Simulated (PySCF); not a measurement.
# 1,3,5-Triazine (C₃H₃N₃): electronic excitations at several levels of theory

Aim: compute the electronic excitations of 1,3,5-Triazine (C₃H₃N₃) (`c1ncncn1`) at several levels, and see how far they spread and what each costs.

Computed with PySCF 2.14.0, with density-fitted response routines of our own, on a single molecule in the gas phase. Atoms are numbered from 0 throughout.

**The experiment to reproduce.**

NIST CCCBDB Release 22 (SRD 101), experimental dipoles reports, for the gas: dipole moment 0 D.

Loos, Lipparini, Boggio-Pasqua, Scemama, Jacquemin (2019), arXiv:1912.04173, literature columns reports, for the gas: excitation to 1A 2''(n->pi*) 4.59 eV; excitation to 1A 2'(pi->pi*) 5.7 eV; excitation to 1A 1'(pi->pi*) 6.86 eV; excitation to 1E'(pi->pi*) 7.76 eV.

How close the calculation comes is told below.

## 1. Starting geometry

9 atoms, charge 0, multiplicity 1; geometry from: MMFF94s.

Bonds of the start (Å): C0–N1 1.33, N1–C2 1.33, C2–N3 1.33, N3–C4 1.33, C4–N5 1.33, N5–C0 1.33, C0–H6 1.08, C2–H7 1.08, C4–H8 1.08.

## 2. Optimising the geometry at PBE0-D3(BJ)/def2-SVP

The job: settings as JSON, then the geometry in Å.

```
{"job": {"xc": "PBE0", "basis": "def2-SVP", "d3": "d3bj", "grid": 1, "kind": "geom"}, "charge": 0, "multiplicity": 1}
C      1.169146    -0.542718     0.075459
N      0.126408    -1.361793    -0.053457
C     -1.050305    -0.737556    -0.075407
N     -1.243590     0.577274     0.017701
C     -0.118843     1.280277     0.142358
N      1.117178     0.784521     0.178163
H      2.152774    -0.999318     0.099013
H     -1.933942    -1.358080    -0.178783
H     -0.218826     2.357394     0.222191
```

The run is started by

```
$ OMP_NUM_THREADS=1 python probes_run.py task.json out
```

One launch serves the whole session: the jobs run in the order shown.

The program printed:

```text
step   0  E = -279.84320441  max force = 0.008775
step   1  E = -279.84362847  max force = 0.002021
step   2  E = -279.84365024  max force = 0.000917
step   3  E = -279.84365526  max force = 0.000473
step   4  E = -279.84365617  max force = 0.000084
optimisation converged
```

It took 24 s on 1 thread of Arm Neoverse N1, shared host; peak memory 0.4 GiB.

Along the way:

```
step  energy from step 0 (eV)  largest force component (eV/Å)
   0                   0.0000                          0.4512
   1                  -0.0115                          0.1039
   2                  -0.0121                          0.0472
   3                  -0.0123                          0.0243
   4                  -0.0123                          0.0043
```

Distances of close pairs at the start and the end, largest changes first:

```
 bond  before (Å)  after (Å)  change (Å)
C2–H7       1.085      1.097      +0.013
C4–H8       1.085      1.097      +0.012
C0–H6       1.085      1.097      +0.012
N3–C4       1.332      1.329      -0.003
N1–C2       1.332      1.329      -0.003
C0–N5       1.332      1.329      -0.003
C2–N3       1.332      1.329      -0.003
C0–N1       1.332      1.329      -0.003
```

The end geometry stands in the next job.

```
                         at the end point                value
  point group (found at 0.08 Å tolerance)                  D3h
rotational constants (GHz, main isotopes)  6.501, 6.501, 3.250
                        dipole moment (D)                 0.00
```

## 3. Ultraviolet spectrum: PBE0/aug-cc-pVDZ

The job: settings as JSON, then the geometry in Å.

```
{"job": {"kind": "uv", "xc": "PBE0", "basis": "aug-cc-pVDZ"}, "charge": 0, "multiplicity": 1}
C      1.164576    -0.543208     0.170567
N      0.127995    -1.357868    -0.000654
C     -1.043316    -0.741031    -0.122002
N     -1.231112     0.574496    -0.082848
C     -0.121235     1.284395     0.093816
N      1.103238     0.783638     0.225763
H      2.154418    -1.004897     0.274575
H     -1.929968    -1.371049    -0.266071
H     -0.224584     2.375946     0.134111
```

Method: TDDFT PBE0/aug-cc-pVDZ, vertical, gas phase, core orbitals frozen in the response.

The program printed:

```text
coarse grid: 8304 points
cycle   1  E = -280.0283850089  dE =  1.177e+00  |g| = 4.290e-01  |ddm| = 6.957e+00
cycle   2  E = -279.9907862900  dE =  3.760e-02  |g| = 6.204e-01  |ddm| = 1.416e+00
cycle   3  E = -280.0712346123  dE = -8.045e-02  |g| = 3.126e-02  |ddm| = 8.289e-01
cycle   4  E = -280.0714267831  dE = -1.922e-04  |g| = 1.100e-02  |ddm| = 6.040e-02
cycle   5  E = -280.0714506171  dE = -2.383e-05  |g| = 3.059e-03  |ddm| = 1.947e-02
cycle   6  E = -280.0714529979  dE = -2.381e-06  |g| = 7.625e-04  |ddm| = 7.087e-03
final grid: 82720 points
cycle   7  E = -280.0842718215  dE = -2.876e-05  |g| = 5.113e-03  |ddm| = 9.031e-02
cycle   8  E = -280.0842716153  dE =  2.062e-07  |g| = 5.502e-03  |ddm| = 1.889e-02
cycle   9  E = -280.0842786680  dE = -7.053e-06  |g| = 9.370e-04  |ddm| = 9.001e-03
cycle  10  E = -280.0842788567  dE = -1.887e-07  |g| = 3.058e-04  |ddm| = 1.751e-03
cycle  11  E = -280.0842788746  dE = -1.789e-08  |g| = 1.340e-04  |ddm| = 4.553e-04
cycle  12  E = -280.0842788783  dE = -3.763e-09  |g| = 2.709e-05  |ddm| = 1.937e-04
cycle  13  E = -280.0842788785  dE = -1.770e-10  |g| = 4.070e-06  |ddm| = 4.908e-05
converged SCF energy = -280.0842788785

Static polarisability (au): isotropic 51.869, principal 33.169 61.219 61.220

Singlet excitations
state   eV       nm        f      main configurations
  1   4.5624    271.8   0.00000   H->L 0.51, H-1->L+1 0.49
  2   4.6366    267.4   0.01302   H-1->L 0.52, H->L+1 0.48
  3   4.6373    267.4   0.00000   H->L+1 0.52, H-1->L 0.48
  4   4.6374    267.4   0.00000   H-1->L+1 0.50, H->L 0.49
  5   6.3302    195.9   0.00000   H-3->L 0.46, H-2->L+1 0.46
  6   7.1042    174.5   0.00969   H->L+2 0.96
  7   7.1046    174.5   0.00969   H-1->L+2 0.96
  8   7.1481    173.5   0.00000   H-2->L 0.44, H-3->L+1 0.44
  9   7.7036    160.9   0.00002   H-4->L 0.90
 10   7.7040    160.9   0.00002   H-4->L+1 0.90

Triplet excitations (Tamm-Dancoff, eV): 3.9974 4.1926 4.1927 4.4297
```

Run time: 28 s. Hardware: 1 thread of Arm Neoverse N1, shared host; peak memory 0.7 GiB.

Frontier orbitals and where they lie:

```
orbital     eV                      atoms
 HOMO−3  -9.74  N3 29 %, N1 25 %, C0 18 %
 HOMO−2  -9.74  N5 35 %, C2 20 %, N1 13 %
 HOMO−1  -8.10   N5 46 %, N3 22 %, N1 8 %
   HOMO  -8.10   N1 43 %, N3 29 %, C4 7 %
   LUMO  -1.67  C2 28 %, N5 20 %, C0 16 %
 LUMO+1  -1.67  C4 27 %, N1 19 %, C0 18 %
 LUMO+2   0.03  H7 27 %, H6 27 %, H8 27 %
```

With each of the 10 states as a Gaussian band of 0.4 eV half-width at 1/e, the curve within the window shown has maxima at 268 nm (ε 530), 175 nm (ε 780) L/(mol cm). Beyond the last state computed it falls off for lack of states. The curve at chosen wavelengths:

(nm, ε (L/mol/cm)): (155, 6), (161, 84), (168, 482), (174, 782), (180, 592), (186, 240), (193, 45), (199, 7), (205, 1), (212, 0), (218, 1), (224, 3), (230, 15), (237, 57), (243, 134), (249, 251), (255, 382), (262, 497), (268, 527), (274, 489), (281, 387), (287, 283), (293, 190), (299, 119), (306, 63), (312, 34)

Ground-state properties from the same run:

```
           property  computed  measured
  dipole moment (D)      0.00      0.00
polarisability (Å³)      7.69         –
 HOMO–LUMO gap (eV)      6.42         –
      −ε(HOMO) (eV)      8.10         –
```

Measured: gas; NIST CCCBDB Release 22 (SRD 101), experimental dipoles.

Measured excitation energies, for comparison:

```
         state    eV                         kind
1A_2''(n->pi*)  4.59  band maximum or as reported
1A_2'(pi->pi*)  5.70  band maximum or as reported
1A_1'(pi->pi*)  6.86  band maximum or as reported
  1E'(pi->pi*)  7.76  band maximum or as reported
```

Sources: gas; Loos, Lipparini, Boggio-Pasqua, Scemama, Jacquemin (2019), arXiv:1912.04173, literature columns.

## 4. Excited states and response: PBE0/def2-TZVPD

Settings changed since step 3:

```diff
@@ -1,2 +1,2 @@
-{"job": {"kind": "uv", "xc": "PBE0", "basis": "aug-cc-pVDZ"}, "charge": 0, "multiplicity": 1}
+{"job": {"kind": "uv", "xc": "PBE0", "basis": "def2-TZVPD"}, "charge": 0, "multiplicity": 1}
 C      1.164576    -0.543208     0.170567
```

Level: TDDFT PBE0/def2-TZVPD, vertical, gas phase, core orbitals frozen in the response.

The program printed:

```text
coarse grid: 8304 points
cycle   1  E = -280.1198740681  dE =  1.149e+00  |g| = 4.381e-01  |ddm| = 2.870e+00
cycle   2  E = -280.0821873787  dE =  3.769e-02  |g| = 6.357e-01  |ddm| = 1.461e+00
cycle   3  E = -280.1623373067  dE = -8.015e-02  |g| = 3.383e-02  |ddm| = 5.525e-01
cycle   4  E = -280.1625357519  dE = -1.984e-04  |g| = 1.167e-02  |ddm| = 4.718e-02
cycle   5  E = -280.1625602892  dE = -2.454e-05  |g| = 2.940e-03  |ddm| = 1.712e-02
cycle   6  E = -280.1625622512  dE = -1.962e-06  |g| = 9.919e-04  |ddm| = 5.122e-03
final grid: 82720 points
cycle   7  E = -280.1477411812  dE = -5.168e-05  |g| = 5.252e-03  |ddm| = 1.417e-01
cycle   8  E = -280.1477403092  dE =  8.720e-07  |g| = 5.630e-03  |ddm| = 1.697e-02
cycle   9  E = -280.1477469975  dE = -6.688e-06  |g| = 1.144e-03  |ddm| = 8.206e-03
cycle  10  E = -280.1477472564  dE = -2.588e-07  |g| = 4.039e-04  |ddm| = 1.102e-03
cycle  11  E = -280.1477472891  dE = -3.274e-08  |g| = 1.622e-04  |ddm| = 4.560e-04
cycle  12  E = -280.1477472945  dE = -5.367e-09  |g| = 2.566e-05  |ddm| = 1.214e-04
cycle  13  E = -280.1477472946  dE = -1.424e-10  |g| = 6.425e-06  |ddm| = 3.069e-05
converged SCF energy = -280.1477472946

Static polarisability (au): isotropic 51.649, principal 32.765 61.091 61.092

Singlet excitations
state   eV       nm        f      main configurations
  1   4.5589    272.0   0.00000   H->L 0.51, H-1->L+1 0.49
  2   4.6282    267.9   0.01262   H-1->L 0.50, H->L+1 0.49
  3   4.6315    267.7   0.00000   H->L+1 0.50, H-1->L 0.49
  4   4.6316    267.7   0.00000   H-1->L+1 0.50, H->L 0.49
  5   6.3308    195.8   0.00000   H-3->L 0.46, H-2->L+1 0.46
  6   7.1435    173.6   0.00000   H-2->L 0.45, H-3->L+1 0.45
  7   7.3660    168.3   0.00513   H->L+2 0.96
  8   7.3663    168.3   0.00513   H-1->L+2 0.96
  9   7.6861    161.3   0.00001   H-4->L 0.96
 10   7.6865    161.3   0.00001   H-4->L+1 0.96

Triplet excitations (Tamm-Dancoff, eV): 3.9920 4.1883 4.1885 4.4245
```

It took 49 s on 1 thread of Arm Neoverse N1, shared host; peak memory 0.86 GiB.

In short: HOMO -8.11 eV, LUMO -1.68 eV; lowest singlet 4.56 eV.

## 5. Ultraviolet spectrum: PBE0/6-31+G*

Settings changed since step 4:

```diff
@@ -1,2 +1,2 @@
-{"job": {"kind": "uv", "xc": "PBE0", "basis": "def2-TZVPD"}, "charge": 0, "multiplicity": 1}
+{"job": {"kind": "uv", "xc": "PBE0", "basis": "6-31+G*"}, "charge": 0, "multiplicity": 1}
 C      1.164576    -0.543208     0.170567
```

Method: TDDFT PBE0/6-31+G*, vertical, gas phase, core orbitals frozen in the response.

The program printed:

```text
coarse grid: 8304 points
cycle   1  E = -280.0619113189  dE =  1.175e+00  |g| = 4.240e-01  |ddm| = 3.366e+00
cycle   2  E = -280.0266086879  dE =  3.530e-02  |g| = 6.050e-01  |ddm| = 1.207e+00
cycle   3  E = -280.1037097195  dE = -7.710e-02  |g| = 3.286e-02  |ddm| = 5.489e-01
cycle   4  E = -280.1039268489  dE = -2.171e-04  |g| = 1.026e-02  |ddm| = 6.502e-02
cycle   5  E = -280.1039471343  dE = -2.029e-05  |g| = 2.900e-03  |ddm| = 1.546e-02
cycle   6  E = -280.1039492687  dE = -2.134e-06  |g| = 7.501e-04  |ddm| = 3.747e-03
final grid: 82720 points
cycle   7  E = -280.0520596627  dE = -2.724e-05  |g| = 5.208e-03  |ddm| = 3.124e-02
cycle   8  E = -280.0520593427  dE =  3.199e-07  |g| = 5.705e-03  |ddm| = 1.071e-02
cycle   9  E = -280.0520668625  dE = -7.520e-06  |g| = 9.999e-04  |ddm| = 5.325e-03
cycle  10  E = -280.0520670853  dE = -2.228e-07  |g| = 2.800e-04  |ddm| = 1.156e-03
cycle  11  E = -280.0520670991  dE = -1.385e-08  |g| = 1.414e-04  |ddm| = 3.483e-04
cycle  12  E = -280.0520671035  dE = -4.343e-09  |g| = 2.324e-05  |ddm| = 1.362e-04
cycle  13  E = -280.0520671036  dE = -1.241e-10  |g| = 3.540e-06  |ddm| = 3.215e-05
converged SCF energy = -280.0520671036

Static polarisability (au): isotropic 49.086, principal 29.450 58.904 58.905

Singlet excitations
state   eV       nm        f      main configurations
  1   4.5953    269.8   0.00000   H->L 0.51, H-1->L+1 0.49
  2   4.6693    265.5   0.01518   H-1->L 0.51, H->L+1 0.48
  3   4.6705    265.5   0.00000   H->L+1 0.51, H-1->L 0.48
  4   4.6706    265.5   0.00000   H-1->L+1 0.50, H->L 0.49
  5   6.3799    194.3   0.00000   H-3->L 0.46, H-2->L+1 0.46
  6   7.2193    171.7   0.00000   H-2->L 0.44, H-3->L+1 0.44
  7   7.4202    167.1   0.00676   H->L+2 0.97
  8   7.4206    167.1   0.00675   H-1->L+2 0.97
  9   7.7371    160.2   0.00001   H-4->L 0.94
 10   7.7375    160.2   0.00001   H-4->L+1 0.94

Triplet excitations (Tamm-Dancoff, eV): 4.0113 4.2138 4.2140 4.4657
```

It took 17 s on 1 thread of Arm Neoverse N1, shared host; peak memory 0.53 GiB.

Key values: HOMO -8.15 eV, LUMO -1.69 eV; lowest singlet 4.60 eV.

## 6. Comparing the runs: electronic excitations

Excitations and ground-state properties, with basis size and wall time:

```
             run  lowest singlet (eV)  brightest (eV)      f  gap (eV)  α (Å³)  μ (D)  functions  time
PBE0/aug-cc-pVDZ                 4.56            4.64  0.013      6.42    7.69   0.00        165  28 s
 PBE0/def2-TZVPD                 4.56            4.63  0.013      6.43    7.65   0.00        249  49 s
    PBE0/6-31+G*                 4.60            4.67  0.015      6.45    7.27   0.00        114  17 s
```

Measured dipole: 0.00 D (gas; NIST CCCBDB Release 22 (SRD 101), experimental dipoles).

## 7. Results

| quantity | value |
| --- | --- |
| point group | D3h |
| rotational constants (main isotopes) | 6.50, 6.50, 3.25 GHz |
| lowest singlet (PBE0/aug-cc-pVDZ) | 4.56 eV (272 nm), f = 0.000 |
| brightest single state of those computed | state 2, 4.64 eV, f = 0.013 |
| lowest triplet | 4.00 eV |
| range of the lowest singlet | 4.56 to 4.60 eV |

What this shows: Single values in the summary come from the first run of each kind that ended normally (PBE0/aug-cc-pVDZ), which need not be the best level. The optimisation took 4 steps and gained 0.012 eV; among the close pairs (by a distance rule), C2–H7 changed most, from 1.085 to 1.097 Å. The lowest computed singlet (4.56 eV, vertical) stands against 4.59 eV for the lowest singlet in the measured list; the two are paired by order alone, not by symmetry. The first singlet state (HOMO→LUMO 0.51, HOMO−1→LUMO+1 0.49) lies at 4.56 eV and is dark; of the 10 states computed, the strongest absorption comes from states 6 to 7 together at 7.10 eV. The lowest triplet lies 0.57 eV below the lowest singlet (triplets in Tamm-Dancoff, singlets in full TDDFT). The dipole moment, 0.00 D, compares with 0.00 D measured (one conformer here). The lowest singlet runs from 4.56 eV (PBE0/def2-TZVPD) to 4.60 eV (PBE0/6-31+G*), while the orbital gap spans 6.42 to 6.45 eV. The lowest state need not be the same one in every run.
